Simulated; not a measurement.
# SiF− (singlet): RKS PBE0, RPA-PBE over a scan of the distance Si1–F2, aug-cc-pVDZ

How well do these functionals follow the top wave-function level for SiF− (singlet) over a scan of the distance Si1–F2?

Program: an electronic-structure code, Gaussian basis. Level of theory: aug-cc-pVDZ, all electrons in the functionals, frozen cores in the correlation of double hybrids and RPA. These are calculated values, not measurements.

The runs, in order: RKS PBE0, RPA-PBE, at 1.335 Å; 1.497 Å; 1.692 Å; 1.874 Å; 2.032 Å; 2.349 Å; 2.714 Å; 3.177 Å; 3.692 Å; 4.568 Å; 5.814 Å.

35 further runs of the same task are left out: 18 for a known fault of the program, 2 for a mislabelled method, 9 that didn't finish, 6 set aside as unsound or not needed.

## Step 1: The system

The geometry derives from a PBE0/def2-TZVPD stationary point (not a proven minimum). One bond is set to the value named and the two fragments are kept rigid.

2 atoms, charge -1, spin multiplicity 1.

Atoms are counted from 1 here; the program's logs count them from 0.

Bond lengths: Si1–F2 1.692 Å.

No dispersion term is added.

The geometry shown and the zero of energy belong to the point 1.692 Å. The yardstick, UCCSD(T), and other wave-function levels (R restricted, U unrestricted, valence and pair active spaces) come from earlier runs.

## Step 2: RKS PBE0, 1.335 Å

Input file in.yaml:

```yaml
crystal:
  periodic: [false, false, false]
  atoms:
    - {symbol: Si, position_ang: [0.000000, 0.000000, 0.000000]}
    - {symbol: F, position_ang: [0.000000, 0.000000, 1.335000]}
basis:
  gaussian: {orbitals: aug-cc-pVDZ}
total_charge: -1
hamiltonian: {xc: {name: PBE0}}
```

Run with:

```
> dft run in.yaml --threads 1 --pin off --events-out ev --progress --plain --max-ram 2393MiB
```

What it wrote:

```text
Functional definition: PBE0
  name "PBE0"
  cite "Adamo & Barone, J. Chem. Phys. 110, 6158 (1999) doi:10.1063/1.478522"
  cite "Perdew, Burke & Ernzerhof, Phys. Rev. Lett. 77, 3865 (1996) doi:10.1103/PhysRevLett.77.3865"
  parent pbe
  parameter a = 0.25
  parameter kappa = 0.804
  parameter beta = 0.06672455060314922
  exchange = (1 - a)*pbe_x(kappa = kappa, mu = beta*pi^2/3) + a*exact_x
  correlation = pbe_c(beta = beta)
520 factors; their error is unknown
mean field evaluation 1: about -10577.7335 eV, gradient 5.9e1 eV
mean field evaluation 2: about -10574.3935 eV, gradient 8.0e1 eV
mean field evaluation 4: about -10584.9313 eV, gradient 1.3e0 eV
mean field evaluation 8: about -10585.0062 eV, gradient 1.8e-2 eV
mean field evaluation 16: about -10585.0062 eV, gradient 5.3e-2 eV
mean field -10585.00622316 eV, -388.9918039261 hartree, gradient 3.4e-5 eV, S^2 0.000000; 1 other end points of the search recorded, 0 dependent functions left out
reference -10585.00624364 eV, -388.9918046789 hartree; 12, 12 occupied and 38, 38 virtual orbitals, 520 factors
Total energy: -10585.00624364 eV, -388.9918046789 hartree
```

It took 0.6 s on 1 thread of Arm Neoverse V2, shared host.

## Step 3: RKS PBE0, 1.497 Å

Input file in.yaml:

```yaml
crystal:
  periodic: [false, false, false]
  atoms:
    - {symbol: Si, position_ang: [0.000000, 0.000000, 0.000000]}
    - {symbol: F, position_ang: [0.000000, 0.000000, 1.497000]}
basis:
  gaussian: {orbitals: aug-cc-pVDZ}
total_charge: -1
hamiltonian: {xc: {name: PBE0}}
```

The command is unchanged.

What it wrote:

```text
Functional definition: PBE0
  name "PBE0"
  cite "Adamo & Barone, J. Chem. Phys. 110, 6158 (1999) doi:10.1063/1.478522"
  cite "Perdew, Burke & Ernzerhof, Phys. Rev. Lett. 77, 3865 (1996) doi:10.1103/PhysRevLett.77.3865"
  parent pbe
  parameter a = 0.25
  parameter kappa = 0.804
  parameter beta = 0.06672455060314922
  exchange = (1 - a)*pbe_x(kappa = kappa, mu = beta*pi^2/3) + a*exact_x
  correlation = pbe_c(beta = beta)
520 factors; their error is unknown
mean field evaluation 1: about -10577.2465 eV, gradient 7.2e1 eV
mean field evaluation 2: about -10571.0965 eV, gradient 9.9e1 eV
mean field evaluation 4: about -10587.3369 eV, gradient 1.3e0 eV
mean field evaluation 8: about -10587.4136 eV, gradient 2.3e-2 eV
mean field evaluation 16: about -10587.4135 eV, gradient 5.7e-2 eV
mean field -10587.41355358 eV, -389.0802716874 hartree, gradient 2.6e-5 eV, S^2 0.000000; 1 other end points of the search recorded, 0 dependent functions left out
reference -10587.41357446 eV, -389.0802724549 hartree; 12, 12 occupied and 38, 38 virtual orbitals, 520 factors
Total energy: -10587.41357446 eV, -389.0802724549 hartree
```

Wall time 0.6 s (1 thread of Arm Neoverse V2, shared host).

## Step 4: RKS PBE0, 1.692 Å

Input file in.yaml:

```yaml
crystal:
  periodic: [false, false, false]
  atoms:
    - {symbol: Si, position_ang: [0.000000, 0.000000, 0.000000]}
    - {symbol: F, position_ang: [0.000000, 0.000000, 1.691600]}
basis:
  gaussian: {orbitals: aug-cc-pVDZ}
total_charge: -1
hamiltonian: {xc: {name: PBE0}}
```

Same command.

What it wrote:

```text
Functional definition: PBE0
  name "PBE0"
  cite "Adamo & Barone, J. Chem. Phys. 110, 6158 (1999) doi:10.1063/1.478522"
  cite "Perdew, Burke & Ernzerhof, Phys. Rev. Lett. 77, 3865 (1996) doi:10.1103/PhysRevLett.77.3865"
  parent pbe
  parameter a = 0.25
  parameter kappa = 0.804
  parameter beta = 0.06672455060314922
  exchange = (1 - a)*pbe_x(kappa = kappa, mu = beta*pi^2/3) + a*exact_x
  correlation = pbe_c(beta = beta)
520 factors; their error is unknown
mean field evaluation 1: about -10574.5980 eV, gradient 8.4e1 eV
mean field evaluation 2: about -10564.3207 eV, gradient 1.2e2 eV
mean field evaluation 4: about -10588.0834 eV, gradient 7.9e-1 eV
mean field evaluation 8: about -10588.1537 eV, gradient 3.7e-2 eV
mean field evaluation 16: about -10588.1543 eV, gradient 6.1e-2 eV
mean field -10588.15368764 eV, -389.1074711123 hartree, gradient 4.9e-5 eV, S^2 0.000000; 1 other end points of the search recorded, 0 dependent functions left out
reference -10588.15371099 eV, -389.1074719707 hartree; 12, 12 occupied and 38, 38 virtual orbitals, 520 factors
Total energy: -10588.15371099 eV, -389.1074719707 hartree
```

Run time: 0.6 s. Hardware: 1 thread of Arm Neoverse V2, shared host.

## Step 5: RKS PBE0, 1.874 Å

Input file in.yaml:

```yaml
crystal:
  periodic: [false, false, false]
  atoms:
    - {symbol: Si, position_ang: [0.000000, 0.000000, 0.000000]}
    - {symbol: F, position_ang: [0.000000, 0.000000, 1.874000]}
basis:
  gaussian: {orbitals: aug-cc-pVDZ}
total_charge: -1
hamiltonian: {xc: {name: PBE0}}
```

The command is unchanged.

What it wrote:

```text
Functional definition: PBE0
  name "PBE0"
  cite "Adamo & Barone, J. Chem. Phys. 110, 6158 (1999) doi:10.1063/1.478522"
  cite "Perdew, Burke & Ernzerhof, Phys. Rev. Lett. 77, 3865 (1996) doi:10.1103/PhysRevLett.77.3865"
  parent pbe
  parameter a = 0.25
  parameter kappa = 0.804
  parameter beta = 0.06672455060314922
  exchange = (1 - a)*pbe_x(kappa = kappa, mu = beta*pi^2/3) + a*exact_x
  correlation = pbe_c(beta = beta)
520 factors; their error is unknown
mean field evaluation 1: about -10571.0129 eV, gradient 9.5e1 eV
mean field evaluation 2: about -10556.9870 eV, gradient 1.3e2 eV
mean field evaluation 4: about -10587.9363 eV, gradient 1.1e0 eV
mean field evaluation 8: about -10588.0095 eV, gradient 4.7e-2 eV
mean field evaluation 16: about -10587.9421 eV, gradient 3.6e0 eV
mean field -10588.00952204 eV, -389.1021731243 hartree, gradient 2.5e-5 eV, S^2 0.000000; 1 other end points of the search recorded, 0 dependent functions left out
reference -10588.00954800 eV, -389.1021740782 hartree; 12, 12 occupied and 38, 38 virtual orbitals, 520 factors
Total energy: -10588.00954800 eV, -389.1021740782 hartree
```

It took 0.6 s on 1 thread of Arm Neoverse V2, shared host.

From 1.692 Å: +3.3 kcal/mol.

## Step 6: RKS PBE0, 2.032 Å

Input file in.yaml:

```yaml
crystal:
  periodic: [false, false, false]
  atoms:
    - {symbol: Si, position_ang: [0.000000, 0.000000, 0.000000]}
    - {symbol: F, position_ang: [0.000000, 0.000000, 2.032000]}
basis:
  gaussian: {orbitals: aug-cc-pVDZ}
total_charge: -1
hamiltonian: {xc: {name: PBE0}}
```

Launched as before.

What it wrote:

```text
Functional definition: PBE0
  name "PBE0"
  cite "Adamo & Barone, J. Chem. Phys. 110, 6158 (1999) doi:10.1063/1.478522"
  cite "Perdew, Burke & Ernzerhof, Phys. Rev. Lett. 77, 3865 (1996) doi:10.1103/PhysRevLett.77.3865"
  parent pbe
  parameter a = 0.25
  parameter kappa = 0.804
  parameter beta = 0.06672455060314922
  exchange = (1 - a)*pbe_x(kappa = kappa, mu = beta*pi^2/3) + a*exact_x
  correlation = pbe_c(beta = beta)
520 factors; their error is unknown
mean field evaluation 1: about -10567.0886 eV, gradient 1.0e2 eV
mean field evaluation 2: about -10550.2313 eV, gradient 1.4e2 eV
mean field evaluation 4: about -10587.5754 eV, gradient 1.6e0 eV
mean field evaluation 8: about -10587.5837 eV, gradient 2.2e-2 eV
mean field evaluation 16: about -10587.6533 eV, gradient 2.2e-5 eV
mean field -10587.65329573 eV, -389.0890820489 hartree, gradient 2.2e-5 eV, S^2 0.000000; 1 other end points of the search recorded, 0 dependent functions left out
reference -10587.65332292 eV, -389.0890830480 hartree; 12, 12 occupied and 38, 38 virtual orbitals, 520 factors
Total energy: -10587.65332292 eV, -389.0890830480 hartree
```

It took 0.66 s on 1 thread of Arm Neoverse V2, shared host.

From 1.692 Å: +11.5 kcal/mol.

## Step 7: RKS PBE0, 2.349 Å

Input file in.yaml:

```yaml
crystal:
  periodic: [false, false, false]
  atoms:
    - {symbol: Si, position_ang: [0.000000, 0.000000, 0.000000]}
    - {symbol: F, position_ang: [0.000000, 0.000000, 2.349000]}
basis:
  gaussian: {orbitals: aug-cc-pVDZ}
total_charge: -1
hamiltonian: {xc: {name: PBE0}}
```

Launched as before.

What it wrote:

```text
Functional definition: PBE0
  name "PBE0"
  cite "Adamo & Barone, J. Chem. Phys. 110, 6158 (1999) doi:10.1063/1.478522"
  cite "Perdew, Burke & Ernzerhof, Phys. Rev. Lett. 77, 3865 (1996) doi:10.1103/PhysRevLett.77.3865"
  parent pbe
  parameter a = 0.25
  parameter kappa = 0.804
  parameter beta = 0.06672455060314922
  exchange = (1 - a)*pbe_x(kappa = kappa, mu = beta*pi^2/3) + a*exact_x
  correlation = pbe_c(beta = beta)
520 factors; their error is unknown
mean field evaluation 1: about -10555.9490 eV, gradient 1.2e2 eV
mean field evaluation 2: about -10511.1721 eV, gradient 1.7e2 eV
mean field evaluation 4: about -10586.1191 eV, gradient 1.2e1 eV
mean field evaluation 8: about -10586.7635 eV, gradient 4.8e-2 eV
mean field evaluation 16: about -10586.7725 eV, gradient 3.5e0 eV
mean field -10586.83475711 eV, -389.0590013094 hartree, gradient 4.2e-5 eV, S^2 0.000000; 1 other end points of the search recorded, 0 dependent functions left out
reference -10586.83478523 eV, -389.0590023429 hartree; 12, 12 occupied and 38, 38 virtual orbitals, 520 factors
Total energy: -10586.83478523 eV, -389.0590023429 hartree
```

Wall time 0.57 s (1 thread of Arm Neoverse V2, shared host).

From 1.692 Å: +30.4 kcal/mol.

## Step 8: RKS PBE0, 2.714 Å

Input file in.yaml:

```yaml
crystal:
  periodic: [false, false, false]
  atoms:
    - {symbol: Si, position_ang: [0.000000, 0.000000, 0.000000]}
    - {symbol: F, position_ang: [0.000000, 0.000000, 2.714000]}
basis:
  gaussian: {orbitals: aug-cc-pVDZ}
total_charge: -1
hamiltonian: {xc: {name: PBE0}}
```

Launched as before.

What it wrote:

```text
Functional definition: PBE0
  name "PBE0"
  cite "Adamo & Barone, J. Chem. Phys. 110, 6158 (1999) doi:10.1063/1.478522"
  cite "Perdew, Burke & Ernzerhof, Phys. Rev. Lett. 77, 3865 (1996) doi:10.1103/PhysRevLett.77.3865"
  parent pbe
  parameter a = 0.25
  parameter kappa = 0.804
  parameter beta = 0.06672455060314922
  exchange = (1 - a)*pbe_x(kappa = kappa, mu = beta*pi^2/3) + a*exact_x
  correlation = pbe_c(beta = beta)
520 factors; their error is unknown
mean field evaluation 1: about -10534.9720 eV, gradient 1.5e2 eV
mean field evaluation 2: about -10473.3374 eV, gradient 2.0e2 eV
mean field evaluation 4: about -10584.9501 eV, gradient 1.5e1 eV
mean field evaluation 8: about -10585.9896 eV, gradient 5.6e-2 eV
mean field evaluation 16: about -10586.0624 eV, gradient 3.7e-5 eV
mean field -10586.06239687 eV, -389.0306175942 hartree, gradient 3.7e-5 eV, S^2 0.000000; 1 other end points of the search recorded, 0 dependent functions left out
reference -10586.06242540 eV, -389.0306186426 hartree; 12, 12 occupied and 38, 38 virtual orbitals, 520 factors
Total energy: -10586.06242540 eV, -389.0306186426 hartree
```

Wall time 0.6 s (1 thread of Arm Neoverse V2, shared host).

From 1.692 Å: +48.2 kcal/mol.

## Step 9: RKS PBE0, 3.177 Å

Input file in.yaml:

```yaml
crystal:
  periodic: [false, false, false]
  atoms:
    - {symbol: Si, position_ang: [0.000000, 0.000000, 0.000000]}
    - {symbol: F, position_ang: [0.000000, 0.000000, 3.177000]}
basis:
  gaussian: {orbitals: aug-cc-pVDZ}
total_charge: -1
hamiltonian: {xc: {name: PBE0}}
```

Same command.

What it wrote:

```text
Functional definition: PBE0
  name "PBE0"
  cite "Adamo & Barone, J. Chem. Phys. 110, 6158 (1999) doi:10.1063/1.478522"
  cite "Perdew, Burke & Ernzerhof, Phys. Rev. Lett. 77, 3865 (1996) doi:10.1103/PhysRevLett.77.3865"
  parent pbe
  parameter a = 0.25
  parameter kappa = 0.804
  parameter beta = 0.06672455060314922
  exchange = (1 - a)*pbe_x(kappa = kappa, mu = beta*pi^2/3) + a*exact_x
  correlation = pbe_c(beta = beta)
520 factors; their error is unknown
mean field evaluation 1: about -10500.7526 eV, gradient 1.7e2 eV
mean field evaluation 2: about -10368.5750 eV, gradient 2.3e2 eV
mean field evaluation 4: about -10582.6939 eV, gradient 2.2e1 eV
mean field evaluation 8: about -10585.3430 eV, gradient 1.4e-1 eV
mean field evaluation 16: about -10585.4168 eV, gradient 9.5e-5 eV
mean field -10585.41682118 eV, -389.0068931252 hartree, gradient 4.3e-6 eV, S^2 0.000000; 2 other end points of the search recorded, 0 dependent functions left out
reference -10585.41685149 eV, -389.0068942389 hartree; 12, 12 occupied and 38, 38 virtual orbitals, 520 factors
Total energy: -10585.41685149 eV, -389.0068942389 hartree
```

Wall time 0.72 s (1 thread of Arm Neoverse V2, shared host).

From 1.692 Å: +63.1 kcal/mol.

## Step 10: RKS PBE0, 3.692 Å

Input file in.yaml:

```yaml
crystal:
  periodic: [false, false, false]
  atoms:
    - {symbol: Si, position_ang: [0.000000, 0.000000, 0.000000]}
    - {symbol: F, position_ang: [0.000000, 0.000000, 3.692000]}
basis:
  gaussian: {orbitals: aug-cc-pVDZ}
total_charge: -1
hamiltonian: {xc: {name: PBE0}}
```

The command is unchanged.

What it wrote:

```text
Functional definition: PBE0
  name "PBE0"
  cite "Adamo & Barone, J. Chem. Phys. 110, 6158 (1999) doi:10.1063/1.478522"
  cite "Perdew, Burke & Ernzerhof, Phys. Rev. Lett. 77, 3865 (1996) doi:10.1103/PhysRevLett.77.3865"
  parent pbe
  parameter a = 0.25
  parameter kappa = 0.804
  parameter beta = 0.06672455060314922
  exchange = (1 - a)*pbe_x(kappa = kappa, mu = beta*pi^2/3) + a*exact_x
  correlation = pbe_c(beta = beta)
520 factors; their error is unknown
mean field evaluation 1: about -10465.7581 eV, gradient 1.8e2 eV
mean field evaluation 2: about -10327.6179 eV, gradient 2.5e2 eV
mean field evaluation 4: about -10575.2228 eV, gradient 4.7e1 eV
mean field evaluation 8: about -10575.2228 eV, gradient 4.7e1 eV
mean field evaluation 16: about -10584.7603 eV, gradient 2.2e0 eV
mean field evaluation 32: about -10585.0073 eV, gradient 8.6e-2 eV
mean field -10585.00737349 eV, -388.9918462001 hartree, gradient 6.5e-6 eV, S^2 0.000000; 3 other end points of the search recorded, 0 dependent functions left out
reference -10585.00740510 eV, -388.9918473619 hartree; 12, 12 occupied and 38, 38 virtual orbitals, 520 factors
Total energy: -10585.00740510 eV, -388.9918473619 hartree
```

It took 1.3 s on 1 thread of Arm Neoverse V2, shared host.

From 1.692 Å: +72.6 kcal/mol.

## Step 11: RKS PBE0, 4.568 Å

Input file in.yaml:

```yaml
crystal:
  periodic: [false, false, false]
  atoms:
    - {symbol: Si, position_ang: [0.000000, 0.000000, 0.000000]}
    - {symbol: F, position_ang: [0.000000, 0.000000, 4.568000]}
basis:
  gaussian: {orbitals: aug-cc-pVDZ}
total_charge: -1
hamiltonian: {xc: {name: PBE0}}
```

Launched as before.

What it wrote, shortened:

```text
Functional definition: PBE0
  name "PBE0"
  cite "Adamo & Barone, J. Chem. Phys. 110, 6158 (1999) doi:10.1063/1.478522"
  cite "Perdew, Burke & Ernzerhof, Phys. Rev. Lett. 77, 3865 (1996) doi:10.1103/PhysRevLett.77.3865"
  parent pbe
[...]
520 factors; their error is unknown
[...]
mean field -10584.68592449 eV, -388.9800331671 hartree, gradient 1.9e-5 eV, S^2 0.000000; 15 other end points of the search recorded, 0 dependent functions left out
reference -10584.68595700 eV, -388.9800343619 hartree; 12, 12 occupied and 38, 38 virtual orbitals, 520 factors
Total energy: -10584.68595700 eV, -388.9800343619 hartree
```

Run time: 4.6 s. Hardware: 1 thread of Arm Neoverse V2, shared host.

From 1.692 Å: +80.0 kcal/mol.

## Step 12: RKS PBE0, 5.814 Å

Input file in.yaml:

```yaml
crystal:
  periodic: [false, false, false]
  atoms:
    - {symbol: Si, position_ang: [0.000000, 0.000000, 0.000000]}
    - {symbol: F, position_ang: [0.000000, 0.000000, 5.814000]}
basis:
  gaussian: {orbitals: aug-cc-pVDZ}
total_charge: -1
hamiltonian: {xc: {name: PBE0}}
```

The command is unchanged.

What it wrote, shortened:

```text
Functional definition: PBE0
  name "PBE0"
  cite "Adamo & Barone, J. Chem. Phys. 110, 6158 (1999) doi:10.1063/1.478522"
  cite "Perdew, Burke & Ernzerhof, Phys. Rev. Lett. 77, 3865 (1996) doi:10.1103/PhysRevLett.77.3865"
  parent pbe
[...]
520 factors; their error is unknown
[...]
mean field -10584.54149375 eV, -388.9747254356 hartree, gradient 5.6e-6 eV, S^2 0.000000; 1 other end points of the search recorded, 0 dependent functions left out
reference -10584.54152864 eV, -388.9747267176 hartree; 12, 12 occupied and 38, 38 virtual orbitals, 520 factors
Total energy: -10584.54152864 eV, -388.9747267176 hartree
```

It took 4 s on 1 thread of Arm Neoverse V2, shared host.

From 1.692 Å: +83.3 kcal/mol.

## Step 13: RPA-PBE, 1.335 Å

Input file in.yaml:

```yaml
crystal:
  periodic: [false, false, false]
  atoms:
    - {symbol: Si, position_ang: [0.000000, 0.000000, 0.000000]}
    - {symbol: F, position_ang: [0.000000, 0.000000, 1.335000]}
basis:
  gaussian: {orbitals: aug-cc-pVDZ}
total_charge: -1
magnetization: {spin_polarized: true, initial_magnetization: 0}
hamiltonian: {xc: {name: PBE}}
correlation: {method: rpa, electrons: outside_noble_gas}
```

Launched as before.

What it wrote, shortened:

```text
Functional definition: PBE
  name "PBE"
  cite "Perdew, Burke & Ernzerhof, Phys. Rev. Lett. 77, 3865 (1996) doi:10.1103/PhysRevLett.77.3865"
  parent pbe
[...]
489 factors; integrals over basis functions are off by at most 8.2e-4 eV
[...]
mean field -10584.84106024 eV, -388.9857343007 hartree, gradient 2.7e-6 eV, S^2 1.008624; 10 other end points of the search recorded, 0 dependent functions left out
6 core orbitals not correlated: weight in the atoms' cores, before any rotation towards them, 0.999 or more for the frozen orbitals, at most 0.000 for the correlated occupied ones
reference -10564.92081941 eV, -388.2536789527 hartree; 6, 6 occupied and 38, 38 virtual orbitals, 489 factors
Total energy: -10576.68256511 eV, -388.6859151348 hartree
```

Run time: 10 s. Hardware: 1 thread of Arm Neoverse V2, shared host.

From the report: ⟨S²⟩ of the determinant 1.009 (pure singlet: 0.00). The determinant is far from a pure spin state, so its energy mixes those of several spin states (harmless only where they are near-degenerate, as at dissociation).

## Step 14: RPA-PBE, 1.497 Å

Edit in.yaml of step 13 so:

```diff
@@ -4,3 +4,3 @@
     - {symbol: Si, position_ang: [0.000000, 0.000000, 0.000000]}
-    - {symbol: F, position_ang: [0.000000, 0.000000, 1.335000]}
+    - {symbol: F, position_ang: [0.000000, 0.000000, 1.497000]}
 basis:
```

The command is unchanged.

What it wrote, shortened:

```text
Functional definition: PBE
  name "PBE"
  cite "Perdew, Burke & Ernzerhof, Phys. Rev. Lett. 77, 3865 (1996) doi:10.1103/PhysRevLett.77.3865"
  parent pbe
[...]
489 factors; integrals over basis functions are off by at most 9.7e-4 eV
[...]
mean field -10587.38144273 eV, -389.0790916355 hartree, gradient 1.6e-6 eV, S^2 1.009070; 10 other end points of the search recorded, 0 dependent functions left out
6 core orbitals not correlated: weight in the atoms' cores, before any rotation towards them, 1.000 or more for the frozen orbitals, at most 0.000 for the correlated occupied ones
reference -10567.24415265 eV, -388.3390598744 hartree; 6, 6 occupied and 38, 38 virtual orbitals, 489 factors
Total energy: -10579.27296225 eV, -388.7811104739 hartree
```

It took 8.5 s on 1 thread of Arm Neoverse V2, shared host.

From the report: ⟨S²⟩ of the determinant 1.009 (pure singlet: 0.00). The determinant is far from a pure spin state, so its energy mixes those of several spin states (harmless only where they are near-degenerate, as at dissociation).

## Step 15: RPA-PBE, 1.692 Å

Edit in.yaml of step 14 so:

```diff
@@ -4,3 +4,3 @@
     - {symbol: Si, position_ang: [0.000000, 0.000000, 0.000000]}
-    - {symbol: F, position_ang: [0.000000, 0.000000, 1.497000]}
+    - {symbol: F, position_ang: [0.000000, 0.000000, 1.691600]}
 basis:
```

The command is unchanged.

What it wrote, shortened:

```text
Functional definition: PBE
  name "PBE"
  cite "Perdew, Burke & Ernzerhof, Phys. Rev. Lett. 77, 3865 (1996) doi:10.1103/PhysRevLett.77.3865"
  parent pbe
[...]
489 factors; integrals over basis functions are off by at most 9.4e-4 eV
[...]
mean field -10588.26666350 eV, -389.1116228986 hartree, gradient 2.3e-6 eV, S^2 1.009412; 12 other end points of the search recorded, 0 dependent functions left out
6 core orbitals not correlated: weight in the atoms' cores, before any rotation towards them, 1.000 or more for the frozen orbitals, at most 0.000 for the correlated occupied ones
reference -10567.88443926 eV, -388.3625899734 hartree; 6, 6 occupied and 38, 38 virtual orbitals, 489 factors
Total energy: -10580.17878907 eV, -388.8143989957 hartree
```

It took 8.5 s on 1 thread of Arm Neoverse V2, shared host.

From the report: ⟨S²⟩ of the determinant 1.009 (pure singlet: 0.00). The determinant is far from a pure spin state, so its energy mixes those of several spin states (harmless only where they are near-degenerate, as at dissociation).

[end of part 1 of 2]
